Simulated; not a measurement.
Question: K (bcc (W type), Im-3m) is relaxed with DFT-PBE+D3(BJ) with PAW potentials. What lattice parameters of the conventional cell result?

Answer: a = 5.161 Å.

Measured, for comparison: a (Å) 5.212 [static lattice; 0 K; as given in Gábor I. Csonka, John P. Perdew, Adrienn Ruzsinszky et al., Physical Review B (2009), arXiv:0903.4037] against 5.161. The calculation is for a static lattice.

The PBE+D3(BJ) relaxation kept the symmetry of its start. The pairwise dispersion correction was not fitted to metals.

Potentials: the later of the program's two PAW sets.
